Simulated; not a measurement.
# C2H8N2: single points with varied inputs

How do the results and run time of C2H8N2 respond when the settings are drawn wide?

Computed with an electronic-structure code, Gaussian basis. Level: the settings change from run to run.

## (1) The relaxed structure

The geometry comes from an earlier relaxation with PBE0-D4 in a triple-zeta def2 set; it is a stationary point, not always the lowest conformer.

SMILES `NCCN`, 12 atoms, charge 0, spin multiplicity 1.

Atoms are counted from 1 here; the program's logs count them from 0.

Bond lengths: N1–C2 1.455 Å, N1–H5 1.013 Å, N1–H6 1.012 Å, C2–C3 1.521 Å, C2–H7 1.095 Å, C2–H8 1.104 Å, C3–N4 1.452 Å, C3–H9 1.094 Å, C3–H10 1.095 Å, N4–H11 1.012 Å, N4–H12 1.013 Å. Angles: C2–N1–H5 110.3°, C2–N1–H6 110.8°, H5–N1–H6 106.5°, N1–C2–C3 110.8°, N1–C2–H7 108.2°, N1–C2–H8 113.5°, C3–C2–H7 108.6°, C3–C2–H8 108.9°, H7–C2–H8 106.7°, C2–C3–N4 115.9°, C2–C3–H9 108.6°, C2–C3–H10 108.8°, N4–C3–H9 107.7°, N4–C3–H10 108.4°, H9–C3–H10 107.0°, C3–N4–H11 110.9°, C3–N4–H12 111.4°, H11–N4–H12 108.0°.

## (2) r2SCAN/aug-pcseg-2

Options: D3(BJ) with three-body dispersion.

Contents of in.yaml:

```yaml
crystal:
  periodic: [false, false, false]
  atoms:
    - {symbol: N, position_ang: [-0.746746, 1.124625, -0.713740]}
    - {symbol: C, position_ang: [-0.306226, 0.593100, 0.566636]}
    - {symbol: C, position_ang: [0.888007, -0.331631, 0.386667]}
    - {symbol: N, position_ang: [0.669862, -1.493642, -0.455649]}
    - {symbol: H, position_ang: [-1.198178, 0.400008, -1.258134]}
    - {symbol: H, position_ang: [-1.432899, 1.856181, -0.582739]}
    - {symbol: H, position_ang: [-0.003981, 1.433801, 1.199532]}
    - {symbol: H, position_ang: [-1.097196, 0.051916, 1.114302]}
    - {symbol: H, position_ang: [1.712424, 0.242330, -0.046227]}
    - {symbol: H, position_ang: [1.219979, -0.676267, 1.371736]}
    - {symbol: H, position_ang: [0.493941, -1.217491, -1.412993]}
    - {symbol: H, position_ang: [-0.122088, -2.038127, -0.135492]}
basis:
  gaussian: {orbitals: aug-pcseg-2}
hamiltonian: {xc: {name: r2SCAN}, dispersion: d3bjatm}
output: {forces: true}
```

Command:

```
> dft run in.yaml --threads 4 --pin off --events-out ev --progress --plain --max-ram 10444MiB
```

Output, shortened:

```text
Functional definition: r2SCAN
  name "r2SCAN"
  cite "Furness, Kaplan, Ning, Perdew & Sun, J. Phys. Chem. Lett. 11, 8208 (2020) doi:10.1021/acs.jpclett.0c02405"
  cite "Furness, Kaplan, Ning, Perdew & Sun, J. Phys. Chem. Lett. 11, 9248 (2020) doi:10.1021/acs.jpclett.0c03077"
  parent r2scan
[...]
1268 factors; their error is unknown
[...]
mean field -5183.28292223 eV, -190.4821340365 hartree, gradient 8.5e-5 eV, S^2 0.000000; 0 other end points of the search recorded, 0 dependent functions left out
[...]
reference -5183.28294496 eV, -190.4821348718 hartree; 17, 17 occupied and 351, 351 virtual orbitals, 1268 factors
Total energy: -5183.33903561 eV, -190.4841961654 hartree
Atom 0 at    -0.746746     1.124625    -0.713740 Å, force    -0.029033     0.088954    -0.190989 eV/Å
Atom 1 at    -0.306226     0.593100     0.566636 Å, force    -0.026786     0.013326     0.249819 eV/Å
Atom 2 at     0.888007    -0.331631     0.386667 Å, force     0.172115     0.116439     0.132630 eV/Å
Atom 3 at     0.669862    -1.493642    -0.455649 Å, force     0.010958    -0.172197    -0.116369 eV/Å
Atom 4 at    -1.198178     0.400008    -1.258134 Å, force    -0.019582    -0.000900    -0.008819 eV/Å
Atom 5 at    -1.432899     1.856181    -0.582739 Å, force    -0.015922    -0.005508    -0.008178 eV/Å
Atom 6 at    -0.003981     1.433801     1.199532 Å, force    -0.013212    -0.014165    -0.018653 eV/Å
Atom 7 at    -1.097196     0.051916     1.114302 Å, force     0.005256    -0.006120    -0.003304 eV/Å
Atom 8 at     1.712424     0.242330    -0.046227 Å, force    -0.021005    -0.019352     0.001190 eV/Å
Atom 9 at     1.219979    -0.676267     1.371736 Å, force    -0.016225     0.004153    -0.022032 eV/Å
Atom 10 at     0.493941    -1.217491    -1.412993 Å, force    -0.022597    -0.002562    -0.006550 eV/Å
Atom 11 at    -0.122088    -2.038127    -0.135492 Å, force    -0.023967    -0.002069    -0.008745 eV/Å
Dipole moment:    -0.423830     0.071847     0.100634 e Å
```

Run time: 8 s. Hardware: 4 threads of Arm Neoverse V1, shared host; peak memory 0.57 GiB.

Largest force 0.252 eV/Å, dipole 2.12 D.

## (3) wPBEh/cc-pVDZ

Options: high accuracy.

in.yaml: that of step 2 with these lines changed.

```diff
@@ -16,4 +16,5 @@
 basis:
-  gaussian: {orbitals: aug-pcseg-2}
-hamiltonian: {xc: {name: r2SCAN}, dispersion: d3bjatm}
+  gaussian: {orbitals: cc-pVDZ}
+hamiltonian: {xc: {name: wPBEh}}
+accuracy: high
 output: {forces: true}
```

Same command.

Output, shortened:

```text
Functional definition: wPBEh
  name "wPBEh"
  cite "Heyd, Scuseria & Ernzerhof, J. Chem. Phys. 118, 8207 (2003) doi:10.1063/1.1564060"
  cite "Krukau, Vydrov, Izmaylov & Scuseria, J. Chem. Phys. 125, 224106 (2006) doi:10.1063/1.2404663"
  cite "Heyd & Scuseria, J. Chem. Phys. 120, 7274 (2004) doi:10.1063/1.1668634"
  cite "Ernzerhof & Perdew, J. Chem. Phys. 109, 3313 (1998) doi:10.1063/1.476928"
  cite "Perdew, Burke & Ernzerhof, Phys. Rev. Lett. 77, 3865 (1996) doi:10.1103/PhysRevLett.77.3865"
  parent pbe
[...]
2399 factors; integrals over basis functions are off by at most 3.6e-9 eV
96 factors; integrals over basis functions are off by at most 1.4e-9 eV
[...]
mean field -5178.71979300 eV, -190.3144421306 hartree, gradient 4.2e-8 eV, S^2 0.000000; 0 other end points of the search recorded, 0 dependent functions left out
[...]
Atom 2 at     0.888007    -0.331631     0.386667 Å, force    -0.289095    -0.136586    -0.157499 eV/Å
Atom 3 at     0.669862    -1.493642    -0.455649 Å, force     0.477835    -0.058853     0.173323 eV/Å
Atom 4 at    -1.198178     0.400008    -1.258134 Å, force    -0.183590    -0.216923    -0.093444 eV/Å
Atom 5 at    -1.432899     1.856181    -0.582739 Å, force    -0.248775     0.137518     0.046493 eV/Å
Atom 6 at    -0.003981     1.433801     1.199532 Å, force     0.059000     0.225832     0.177942 eV/Å
Atom 7 at    -1.097196     0.051916     1.114302 Å, force    -0.197375    -0.160593     0.209312 eV/Å
Atom 8 at     1.712424     0.242330    -0.046227 Å, force     0.220229     0.158956    -0.117584 eV/Å
Atom 9 at     1.219979    -0.676267     1.371736 Å, force     0.100680    -0.092093     0.267723 eV/Å
Atom 10 at     0.493941    -1.217491    -1.412993 Å, force    -0.144866     0.109523    -0.252205 eV/Å
Atom 11 at    -0.122088    -2.038127    -0.135492 Å, force    -0.279352    -0.092505     0.054295 eV/Å
Dipole moment:    -0.429412     0.054769     0.050701 e Å
```

Wall time 3.8 s (4 threads of Arm Neoverse V1, shared host).

Largest force 0.528 eV/Å, dipole 2.09 D.

## (4) wB97X-V/6-31G*

Options: density fitting with cc-pVTZ-jkfit.

in.yaml: that of step 3 with these lines changed.

```diff
@@ -16,5 +16,3 @@
 basis:
-  gaussian: {orbitals: cc-pVDZ}
-hamiltonian: {xc: {name: wPBEh}}
-accuracy: high
-output: {forces: true}
+  gaussian: {orbitals: "6-31G*", fitting: {mean_field: cc-pVTZ-jkfit}}
+hamiltonian: {xc: {name: wB97X-V}}
```

Same command.

Output, shortened:

```text
Functional definition: wB97X-V
  name "wB97X-V"
  cite "Mardirossian & Head-Gordon, Phys. Chem. Chem. Phys. 16, 9904 (2014) doi:10.1039/C3CP54374A"
  cite "Becke, J. Chem. Phys. 107, 8554 (1997) doi:10.1063/1.475007"
  cite "Vydrov & Van Voorhis, J. Chem. Phys. 133, 244103 (2010) doi:10.1063/1.3521275"
[...]
      + integral(e_c_pw_opposite_spin*poly(b97_u_opposite, cos0, cos1)) + vv10(b, c)
556 factors; integrals over basis functions are off by at most 1.1e-1 eV
556 factors; integrals over basis functions are off by at most 3.1e-7 eV
[...]
mean field -5182.36972748 eV, -190.4485747486 hartree, gradient 2.6e-5 eV, S^2 0.000000; 0 other end points of the search recorded, 0 dependent functions left out
reference -5182.36972633 eV, -190.4485747063 hartree; 17, 17 occupied and 59, 59 virtual orbitals, 556 factors
Total energy: -5182.36972633 eV, -190.4485747063 hartree
```

Wall time 2.2 s (4 threads of Arm Neoverse V1, shared host).

## (5) r2SCAN0/aug-cc-pVDZ

Options: charge +1, multiplicity 2, D4 dispersion.

in.yaml: that of step 4 with these lines changed.

```diff
@@ -16,3 +16,6 @@
 basis:
-  gaussian: {orbitals: "6-31G*", fitting: {mean_field: cc-pVTZ-jkfit}}
-hamiltonian: {xc: {name: wB97X-V}}
+  gaussian: {orbitals: aug-cc-pVDZ}
+total_charge: 1
+magnetization: {spin_polarized: true, initial_magnetization: 1}
+hamiltonian: {xc: {name: r2SCAN0}, dispersion: d4}
+output: {forces: true}
```

The command is unchanged.

Output, shortened:

```text
Functional definition: r2SCAN0
  name "r2SCAN0"
  cite "Bursch, Neugebauer, Ehlert & Grimme, J. Chem. Phys. 156, 134105 (2022) doi:10.1063/5.0086040"
  cite "Furness, Kaplan, Ning, Perdew & Sun, J. Phys. Chem. Lett. 11, 8208 (2020) doi:10.1021/acs.jpclett.0c02405"
  cite "Furness, Kaplan, Ning, Perdew & Sun, J. Phys. Chem. Lett. 11, 9248 (2020) doi:10.1021/acs.jpclett.0c03077"
  parent r2scan
[...]
1456 factors; their error is unknown
[...]
mean field -5172.49293046 eV, -190.0856091529 hartree, gradient 6.0e-5 eV, S^2 0.759161; 2 other end points of the search recorded, 0 dependent functions left out
[...]
reference -5172.49294773 eV, -190.0856097873 hartree; 17, 16 occupied and 147, 148 virtual orbitals, 1456 factors
Total energy: -5172.53588864 eV, -190.0871878368 hartree
Atom 0 at    -0.746746     1.124625    -0.713740 Å, force    -0.668082    -1.048471     1.675410 eV/Å
[...]
Atom 2 at     0.888007    -0.331631     0.386667 Å, force     2.098233    -1.767861    -0.354438 eV/Å
Atom 3 at     0.669862    -1.493642    -0.455649 Å, force    -1.518322     2.233650     0.719278 eV/Å
Atom 4 at    -1.198178     0.400008    -1.258134 Å, force     0.106137    -0.075064    -0.508167 eV/Å
Atom 5 at    -1.432899     1.856181    -0.582739 Å, force     0.316157     0.663952    -0.210546 eV/Å
Atom 6 at    -0.003981     1.433801     1.199532 Å, force     0.100854    -0.073830    -0.074288 eV/Å
Atom 7 at    -1.097196     0.051916     1.114302 Å, force     0.092929    -0.201808    -0.293709 eV/Å
Atom 8 at     1.712424     0.242330    -0.046227 Å, force    -0.091144     0.079678    -0.054680 eV/Å
Atom 9 at     1.219979    -0.676267     1.371736 Å, force    -0.240086     0.047629     0.063712 eV/Å
Atom 10 at     0.493941    -1.217491    -1.412993 Å, force     0.570761    -0.424148    -0.457323 eV/Å
Atom 11 at    -0.122088    -2.038127    -0.135492 Å, force     0.327396    -0.831376     0.154179 eV/Å
Dipole moment:    -0.394621    -0.105475    -0.039795 e Å
```

It took 8.5 s on 4 threads of Arm Neoverse V1, shared host; peak memory 0.54 GiB.

Largest force 2.795 eV/Å, ⟨S²⟩ 0.759.

## (6) LC-wPBE/def2-mTZVP

Options: atoms shaken by 0.15 Å, a point charge of -1.00 e beside it.

Contents of in.yaml:

```yaml
crystal:
  periodic: [false, false, false]
  atoms:
    - {symbol: N, position_ang: [-0.691712, 1.285784, -0.814264]}
    - {symbol: C, position_ang: [-0.431658, 0.560805, 0.805955]}
    - {symbol: C, position_ang: [0.938428, -0.193043, 0.304934]}
    - {symbol: N, position_ang: [0.511214, -1.691895, -0.431590]}
    - {symbol: H, position_ang: [-1.041930, 0.479454, -1.501366]}
    - {symbol: H, position_ang: [-1.279867, 1.803558, -0.438270]}
    - {symbol: H, position_ang: [-0.240278, 1.334039, 1.095916]}
    - {symbol: H, position_ang: [-1.205237, 0.090823, 1.294521]}
    - {symbol: H, position_ang: [1.576122, 0.202781, 0.138664]}
    - {symbol: H, position_ang: [0.979477, -0.852472, 1.434634]}
    - {symbol: H, position_ang: [0.459548, -1.325683, -1.478237]}
    - {symbol: H, position_ang: [-0.323777, -1.806270, 0.088814]}
basis:
  gaussian: {orbitals: def2-mTZVP, point_charges: [{charge: -1.00, position_ang: [6.392, -0.340, -0.782]}]}
hamiltonian: {xc: {name: LC-wPBE}}
output: {forces: true}
```

Launched as before.

Output, shortened:

```text
Functional definition: LC-wPBE
  name "LC-wPBE"
  cite "Vydrov & Scuseria, J. Chem. Phys. 125, 234109 (2006) doi:10.1063/1.2409292"
  cite "Heyd & Scuseria, J. Chem. Phys. 120, 7274 (2004) doi:10.1063/1.1668634"
  cite "Ernzerhof & Perdew, J. Chem. Phys. 109, 3313 (1998) doi:10.1063/1.476928"
  cite "Perdew, Burke & Ernzerhof, Phys. Rev. Lett. 77, 3865 (1996) doi:10.1103/PhysRevLett.77.3865"
  parent pbe
[...]
996 factors; their error is unknown
342 factors; integrals over basis functions are off by at most 1.1e-5 eV
[...]
mean field -5171.91421627 eV, -190.0643417986 hartree, gradient 1.6e-5 eV, S^2 0.000000; 0 other end points of the search recorded, 0 dependent functions left out
[...]
reference -5171.91421628 eV, -190.0643417988 hartree; 17, 17 occupied and 83, 83 virtual orbitals, 996 factors
Total energy: -5171.91421628 eV, -190.0643417988 hartree
[...]
Atom 2 at     0.938428    -0.193043     0.304934 Å, force   -30.084566   -22.361777    13.702815 eV/Å
Atom 3 at     0.511214    -1.691895    -0.431590 Å, force     3.380355     5.805305    -2.282855 eV/Å
Atom 4 at    -1.041930     0.479454    -1.501366 Å, force     0.320076     2.791855     2.359108 eV/Å
Atom 5 at    -1.279867     1.803558    -0.438270 Å, force    -8.226403     6.576200     2.560197 eV/Å
Atom 6 at    -0.240278     1.334039     1.095916 Å, force     4.226463    15.356737     7.040517 eV/Å
Atom 7 at    -1.205237     0.090823     1.294521 Å, force    -1.666221    -1.646218     0.577524 eV/Å
Atom 8 at     1.576122     0.202781     0.138664 Å, force    25.147734    15.671578    -7.324056 eV/Å
Atom 9 at     0.979477    -0.852472     1.434634 Å, force     1.529501     2.251927    -2.924098 eV/Å
Atom 10 at     0.459548    -1.325683    -1.478237 Å, force    -0.925741    -1.659942     2.844196 eV/Å
Atom 11 at    -0.323777    -1.806270     0.088814 Å, force    -1.568225    -0.292211    -0.528298 eV/Å
Dipole moment:    -0.378485     0.169957     0.197111 e Å
```

Run time: 1.1 s. Hardware: 4 threads of Arm Neoverse V1, shared host.

Largest force 39.911 eV/Å, dipole 2.21 D.

## (7) PBE0/def2-SVPD

This run has unrestricted orbitals, density fitting with cc-pVTZ-jkfit.

Contents of in.yaml:

```yaml
crystal:
  periodic: [false, false, false]
  atoms:
    - {symbol: N, position_ang: [-0.746746, 1.124625, -0.713740]}
    - {symbol: C, position_ang: [-0.306226, 0.593100, 0.566636]}
    - {symbol: C, position_ang: [0.888007, -0.331631, 0.386667]}
    - {symbol: N, position_ang: [0.669862, -1.493642, -0.455649]}
    - {symbol: H, position_ang: [-1.198178, 0.400008, -1.258134]}
    - {symbol: H, position_ang: [-1.432899, 1.856181, -0.582739]}
    - {symbol: H, position_ang: [-0.003981, 1.433801, 1.199532]}
    - {symbol: H, position_ang: [-1.097196, 0.051916, 1.114302]}
    - {symbol: H, position_ang: [1.712424, 0.242330, -0.046227]}
    - {symbol: H, position_ang: [1.219979, -0.676267, 1.371736]}
    - {symbol: H, position_ang: [0.493941, -1.217491, -1.412993]}
    - {symbol: H, position_ang: [-0.122088, -2.038127, -0.135492]}
basis:
  gaussian: {orbitals: def2-SVPD, fitting: {mean_field: cc-pVTZ-jkfit}}
magnetization: {spin_polarized: true, initial_magnetization: 0}
hamiltonian: {xc: {name: PBE0}}
output: {forces: true}
```

Launched as before.

Output, shortened:

```text
Functional definition: PBE0
  name "PBE0"
  cite "Adamo & Barone, J. Chem. Phys. 110, 6158 (1999) doi:10.1063/1.478522"
  cite "Perdew, Burke & Ernzerhof, Phys. Rev. Lett. 77, 3865 (1996) doi:10.1103/PhysRevLett.77.3865"
  parent pbe
[...]
556 factors; integrals over basis functions are off by at most 1.2e-1 eV
[...]
mean field -5174.89957138 eV, -190.1740515754 hartree, gradient 1.9e-5 eV, S^2 0.000000; 0 other end points of the search recorded, 0 dependent functions left out
[...]
reference -5174.89960105 eV, -190.1740526657 hartree; 17, 17 occupied and 127, 127 virtual orbitals, 556 factors
Total energy: -5174.89960105 eV, -190.1740526657 hartree
Atom 0 at    -0.746746     1.124625    -0.713740 Å, force     0.057082    -0.044031     0.175673 eV/Å
Atom 1 at    -0.306226     0.593100     0.566636 Å, force     0.065193     0.004283    -0.245306 eV/Å
Atom 2 at     0.888007    -0.331631     0.386667 Å, force    -0.099051    -0.121119    -0.075386 eV/Å
Atom 3 at     0.669862    -1.493642    -0.455649 Å, force     0.064012     0.131349     0.126478 eV/Å
Atom 4 at    -1.198178     0.400008    -1.258134 Å, force    -0.062831    -0.072670    -0.136488 eV/Å
Atom 5 at    -1.432899     1.856181    -0.582739 Å, force    -0.083188     0.122450    -0.042345 eV/Å
Atom 6 at    -0.003981     1.433801     1.199532 Å, force     0.062125     0.153635     0.133971 eV/Å
Atom 7 at    -1.097196     0.051916     1.114302 Å, force    -0.149108    -0.081996     0.095647 eV/Å
Atom 8 at     1.712424     0.242330    -0.046227 Å, force     0.170832     0.113187    -0.077382 eV/Å
Atom 9 at     1.219979    -0.676267     1.371736 Å, force     0.082888    -0.067944     0.198771 eV/Å
Atom 10 at     0.493941    -1.217491    -1.412993 Å, force    -0.014551    -0.008652    -0.171333 eV/Å
Atom 11 at    -0.122088    -2.038127    -0.135492 Å, force    -0.093404    -0.128492     0.017700 eV/Å
Dipole moment:    -0.432582     0.073904     0.106043 e Å
```

It took 2 s on 4 threads of Arm Neoverse V1, shared host.

Largest force 0.254 eV/Å, dipole 2.17 D, ⟨S²⟩ 0.000.

## (8) CAM-B3LYP/cc-pVTZ

Set apart from the defaults: atoms shaken by 0.03 Å, high accuracy.

Contents of in.yaml:

```yaml
crystal:
  periodic: [false, false, false]
  atoms:
    - {symbol: N, position_ang: [-0.760589, 1.108287, -0.738526]}
    - {symbol: C, position_ang: [-0.252255, 0.594291, 0.532326]}
    - {symbol: C, position_ang: [0.898061, -0.369981, 0.400987]}
    - {symbol: N, position_ang: [0.717020, -1.471218, -0.441353]}
    - {symbol: H, position_ang: [-1.185575, 0.421507, -1.251343]}
    - {symbol: H, position_ang: [-1.388871, 1.838139, -0.643643]}
    - {symbol: H, position_ang: [0.002168, 1.413711, 1.266886]}
    - {symbol: H, position_ang: [-1.092845, 0.036551, 1.080656]}
    - {symbol: H, position_ang: [1.721810, 0.215017, -0.087054]}
    - {symbol: H, position_ang: [1.245337, -0.631298, 1.382088]}
    - {symbol: H, position_ang: [0.499370, -1.300924, -1.399944]}
    - {symbol: H, position_ang: [-0.151609, -2.059701, -0.170801]}
basis:
  gaussian: {orbitals: cc-pVTZ}
hamiltonian: {xc: {name: CAM-B3LYP}}
accuracy: high
output: {forces: true}
```

Launched as before.

Output, shortened:

```text
Functional definition: CAM-B3LYP
  name "CAM-B3LYP"
  cite "Yanai, Tew & Handy, Chem. Phys. Lett. 393, 51 (2004) doi:10.1016/j.cplett.2004.06.011"
  cite "Iikura, Tsuneda, Yanai & Hirao, J. Chem. Phys. 115, 3540 (2001) doi:10.1063/1.1383587"
  cite "Becke, Phys. Rev. A 38, 3098 (1988) doi:10.1103/PhysRevA.38.3098"
  cite "Lee, Yang & Parr, Phys. Rev. B 37, 785 (1988) doi:10.1103/PhysRevB.37.785"
  cite "Vosko, Wilk & Nusair, Can. J. Phys. 58, 1200 (1980) doi:10.1139/p80-159"
[...]
  # Exact exchange under (alpha + beta erf(omega r))/r, Becke's under what is left of 1/r.
[...]
4280 factors; integrals over basis functions are off by at most 4.3e-9 eV
499 factors; integrals over basis functions are off by at most 2.5e-9 eV
[...]
mean field -5183.12045713 eV, -190.4761635543 hartree, gradient 3.5e-8 eV, S^2 0.000000; 0 other end points of the search recorded, 0 dependent functions left out
[...]
Atom 2 at     0.898061    -0.369981     0.400987 Å, force     1.211032     2.821020    -1.185436 eV/Å
Atom 3 at     0.717020    -1.471218    -0.441353 Å, force    -2.770036    -3.881675     0.331080 eV/Å
Atom 4 at    -1.185575     0.421507    -1.251343 Å, force    -1.145200    -2.070323    -1.422235 eV/Å
Atom 5 at    -1.388871     1.838139    -0.643643 Å, force    -1.236152     1.602910     0.423957 eV/Å
Atom 6 at     0.002168     1.413711     1.266886 Å, force    -0.063029    -0.559853    -1.135330 eV/Å
Atom 7 at    -1.092845     0.036551     1.080656 Å, force     0.860689     0.446965    -0.452343 eV/Å
Atom 8 at     1.721810     0.215017    -0.087054 Å, force    -0.370153    -0.319384     0.609840 eV/Å
Atom 9 at     1.245337    -0.631298     1.382088 Å, force     0.119179    -0.473516     0.461934 eV/Å
Atom 10 at     0.499370    -1.300924    -1.399944 Å, force     0.396290     0.873609    -0.587317 eV/Å
Atom 11 at    -0.151609    -2.059701    -0.170801 Å, force     1.981291     1.133315    -0.084032 eV/Å
Dipole moment:    -0.419682     0.052030     0.052828 e Å
```

It took 17 s on 4 threads of Arm Neoverse V1, shared host; peak memory 1.8 GiB.

Largest force 4.780 eV/Å, dipole 2.05 D.

[end of part 1 of 2]
